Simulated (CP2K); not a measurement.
**S2O (Disulfur monoxide) at r2SCAN/TZV2P-MOLOPT-SCAN-GTH (core potential)**

Aim: the energy change on altering one bond length of S2O (Disulfur monoxide) at r2SCAN/TZV2P-MOLOPT-SCAN-GTH (core potential), from 2 runs. 

Program for the calculation: CP2K 2026.2.

5 further runs of the same task are left out: 4 that didn't finish, 1 set aside as unsound or not needed.

**What was measured.**

NIST CCCBDB quotes, for the gas: dipole moment 1.47 D.

The results are compared with them further down.

## Step 1: The molecule

S2O has 3 atoms, charge 0, and is taken as a singlet. As SMILES, `O=S=S`. Geometry: relaxed at PBE0-D4/def2-TZVP.

Bond lengths: O1–S2 1.453 Å, S2–S3 1.880 Å. Angles: O1–S2–S3 117.8°.

## Step 2: A single-point energy at r2SCAN/TZV2P-MOLOPT-SCAN-GTH (core potential)

Contents of calc.inp:

```
&GLOBAL
  PROJECT_NAME calc
  RUN_TYPE ENERGY
  PRINT_LEVEL MEDIUM
&END GLOBAL

&FORCE_EVAL
  METHOD Quickstep
  &DFT
    BASIS_SET_FILE_NAME BASIS_MOLOPT_UZH
    POTENTIAL_FILE_NAME POTENTIAL_UZH
    &QS
      METHOD GPW
      EPS_DEFAULT 1.0E-10
    &END QS
    &MGRID
      CUTOFF 550
      REL_CUTOFF 50
      NGRIDS 4
    &END MGRID
    &POISSON
      PERIODIC NONE
      POISSON_SOLVER MULTIPOLE
    &END POISSON
    &SCF
      SCF_GUESS ATOMIC
      EPS_SCF 1.0E-06
      MAX_SCF 40
      &OT
        MINIMIZER CG
        PRECONDITIONER FULL_SINGLE_INVERSE
      &END OT
      &OUTER_SCF
        EPS_SCF 1.0E-06
        MAX_SCF 10
      &END OUTER_SCF
    &END SCF
    ! functional
    &XC
      &XC_FUNCTIONAL
        &MGGA_X_R2SCAN
        &END MGGA_X_R2SCAN
        &MGGA_C_R2SCAN
        &END MGGA_C_R2SCAN
      &END XC_FUNCTIONAL
    &END XC
    ! extra output
    &PRINT
      &MOMENTS
        PERIODIC F
        REFERENCE COM
        MAX_MOMENT 1
      &END MOMENTS
      &MO_CUBES
        NLUMO 3
        NHOMO -1
        WRITE_CUBE F
      &END MO_CUBES
      &HIRSHFELD OFF
      &END HIRSHFELD
    &END PRINT
  &END DFT
  &SUBSYS
    ! box in angstrom
    &CELL
      ABC 8.5 9.2 8.1
      PERIODIC NONE
    &END CELL
    &COORD
      O      0.451630     1.204020     0.493170
      S      0.529120    -0.205510     0.148940
      S     -0.980740    -0.998510    -0.642110
    &END COORD
    &TOPOLOGY
      &CENTER_COORDINATES
      &END CENTER_COORDINATES
    &END TOPOLOGY
    &KIND O
      BASIS_SET TZV2P-MOLOPT-SCAN-GTH-q6
      POTENTIAL GTH-SCAN-q6
    &END KIND
    &KIND S
      BASIS_SET TZV2P-MOLOPT-SCAN-GTH-q6
      POTENTIAL GTH-SCAN-q6
    &END KIND
  &END SUBSYS
&END FORCE_EVAL
```

Launch:

```
$ OMP_NUM_THREADS=1 cp2k.psmp -i calc.inp > calc.out 2>&1
```

Log:

```text
CP2K| version string:                                       CP2K version 2026.2
[...]
 GLOBAL| Method name                                                        CP2K
[...]
 GLOBAL| Run type                                                         ENERGY
[...]
 DFT| Spin restricted Kohn-Sham (RKS) calculation                            RKS
 DFT| Multiplicity                                                             1
[...]
 DFT| Charge                                                                   0
[...]
 FUNCTIONAL| MGGA_X_R2SCAN:
[...]
 FUNCTIONAL| MGGA_C_R2SCAN:
[...]
 QS| Method:                                                                 GPW
[...]
 QS| Density cutoff [a.u.]:                                                275.0
[...]
 QS| Relative density cutoff [a.u.]:                                        25.0
[...]
                             - Atoms:                                          3
[...]
                             - Spherical basis functions:                     87
[...]
 Number of electrons:                                                         18
[...]
     1 OT CG       0.80E-01    1.4     0.16856770       -35.1490129037 -3.51E+01
[...]
    25 OT CG       0.45E-01    1.5     0.00000081       -36.3905320949 -8.47E-11
  *** SCF run converged in    25 steps ***
[...]
  Overlap energy of the core charge distribution:               0.00000012517853
  Self energy of the core charge distribution:                -91.52662727396762
  Core Hamiltonian energy:                                     22.71768402853751
  Hartree energy:                                              40.37774600979274
  Exchange-correlation energy:                                 -7.95933498445560
  Total energy:                                               -36.39053209491445
[...]
                     Mulliken Population Analysis
 #  Atom  Element  Kind  Atomic population                           Net charge
       1     O        1          6.188342                             -0.188342
       2     S        2          5.704707                              0.295293
       3     S        2          6.106951                             -0.106951
 # Total charge                             18.000000                  0.000000
[...]
  Dipole moment [Debye]
    X=  0.4026549E+00 Y= -0.1350783E+01 Z= -0.2033710E+00  Total=      1.4241156
[...]
 HOMO - LUMO gap [eV] :    2.387518
 ENERGY| Total FORCE_EVAL ( QS ) energy [hartree]            -36.390532094914448
[...]
```

It took 62 s on 1 thread of Arm Neoverse V2, shared host; peak memory 0.85 GiB.

## Step 3: The distorted shape at the same level

Contents of qs.inp:

```
&FORCE_EVAL
   METHOD QUICKSTEP
   &DFT
      BASIS_SET_FILE_NAME BASIS_MOLOPT_UZH
      POTENTIAL_FILE_NAME POTENTIAL_UZH
      &QS
         METHOD GPW
         EPS_DEFAULT 1.0E-10
      &END QS
      &MGRID
         CUTOFF 550
         REL_CUTOFF 50
         NGRIDS 4
      &END MGRID
      ! isolated system
      &POISSON
         PERIODIC NONE
         POISSON_SOLVER MULTIPOLE
      &END POISSON
      &SCF
         SCF_GUESS ATOMIC
         EPS_SCF 1.0E-06
         MAX_SCF 40
         &OT
            MINIMIZER CG
            PRECONDITIONER FULL_SINGLE_INVERSE
         &END OT
         &OUTER_SCF
            EPS_SCF 1.0E-06
            MAX_SCF 10
         &END OUTER_SCF
      &END SCF
      ! functional
      &XC
         &XC_FUNCTIONAL
            &MGGA_X_R2SCAN
            &END MGGA_X_R2SCAN
            &MGGA_C_R2SCAN
            &END MGGA_C_R2SCAN
         &END XC_FUNCTIONAL
      &END XC
      &PRINT
         &MOMENTS
            PERIODIC F
            REFERENCE COM
            MAX_MOMENT 1
         &END MOMENTS
         &MO_CUBES
            NLUMO 3
            NHOMO -1
            WRITE_CUBE F
         &END MO_CUBES
         &HIRSHFELD OFF
         &END HIRSHFELD
      &END PRINT
   &END DFT
   &SUBSYS
      &CELL
         ABC 8.5 9.9 8.3
         PERIODIC NONE
      &END CELL
      &COORD
         O      4.888697     6.403632     4.803694
         S      5.004930     4.289368     4.287356
         S      3.495070     3.496368     3.496306
      &END COORD
      &KIND O
         BASIS_SET TZV2P-MOLOPT-SCAN-GTH-q6
         POTENTIAL GTH-SCAN-q6
      &END KIND
      &KIND S
         BASIS_SET TZV2P-MOLOPT-SCAN-GTH-q6
         POTENTIAL GTH-SCAN-q6
      &END KIND
   &END SUBSYS
&END FORCE_EVAL

&GLOBAL
   PROJECT qs
   RUN_TYPE ENERGY
   PRINT_LEVEL MEDIUM
&END GLOBAL
```

Launch:

```
$ OMP_NUM_THREADS=1 cp2k.psmp -i qs.inp > qs.out 2>&1
```

Log:

```text
CP2K| version string:                                       CP2K version 2026.2
[...]
 GLOBAL| Method name                                                        CP2K
[...]
 GLOBAL| Run type                                                         ENERGY
[...]
 DFT| Spin restricted Kohn-Sham (RKS) calculation                            RKS
 DFT| Multiplicity                                                             1
[...]
 DFT| Charge                                                                   0
[...]
 FUNCTIONAL| MGGA_X_R2SCAN:
[...]
 FUNCTIONAL| MGGA_C_R2SCAN:
[...]
 QS| Method:                                                                 GPW
[...]
 QS| Density cutoff [a.u.]:                                                275.0
[...]
 QS| Relative density cutoff [a.u.]:                                        25.0
[...]
                             - Atoms:                                          3
[...]
                             - Spherical basis functions:                     87
[...]
 Number of electrons:                                                         18
[...]
     1 OT CG       0.80E-01    1.4     0.14181598       -35.3324590591 -3.53E+01
[...]
    22 OT CG       0.20E-01    1.6     0.00000070       -36.2497767672 -9.59E-12
  *** SCF run converged in    22 steps ***
[...]
  Overlap energy of the core charge distribution:               0.00000001116346
  Self energy of the core charge distribution:                -91.52662727396762
  Core Hamiltonian energy:                                     22.02485419785038
  Hartree energy:                                              40.93891324737444
  Exchange-correlation energy:                                 -7.68691694964236
  Total energy:                                               -36.24977676722170
[...]
                     Mulliken Population Analysis
 #  Atom  Element  Kind  Atomic population                           Net charge
       1     O        1          6.381853                             -0.381853
       2     S        2          5.672265                              0.327735
       3     S        2          5.945882                              0.054118
 # Total charge                             18.000000                 -0.000000
[...]
  Dipole moment [Debye]
    X= -0.4292267E+00 Y= -0.3622404E+01 Z= -0.1133695E+01  Total=      3.8198576
[...]
 HOMO - LUMO gap [eV] :    0.527484
 ENERGY| Total FORCE_EVAL ( QS ) energy [hartree]            -36.249776767221697
[...]
```

Wall time 2.7 min (1 thread of Arm Neoverse V2, shared host); peak memory 0.9 GiB.

## Step 4: Results

Level: r2SCAN/TZV2P-MOLOPT-SCAN-GTH (core potential).

| quantity | value |
| --- | --- |
| first shape: total energy | -36.39053 Eh |
| first shape: dipole moment | 1.42 D |
| first shape: HOMO energy | -7.07 eV |
| first shape: LUMO energy | -4.68 eV |
| first shape: HOMO–LUMO gap | 2.39 eV |
| distorted shape: total energy | -36.24978 Eh |
| distorted shape: dipole moment | 3.82 D |
| distorted shape: HOMO energy | -6.54 eV |
| distorted shape: LUMO energy | -6.01 eV |
| distorted shape: HOMO–LUMO gap | 0.53 eV |
| energy change with the O1–S2 bond stretched from 1.453 to 2.180 Å | 3.830 eV |

With the O1–S2 bond stretched from 1.453 to 2.180 Å the energy rises by 3.83 eV (370 kJ/mol). The first shape isn't relaxed at this level, so the change isn't measured from a minimum. A restricted reference can't describe the breaking bond well at this length. The measured dipole moment is 1.47 D (NIST CCCBDB); the computed value is 0.05 D (3 %) too low.
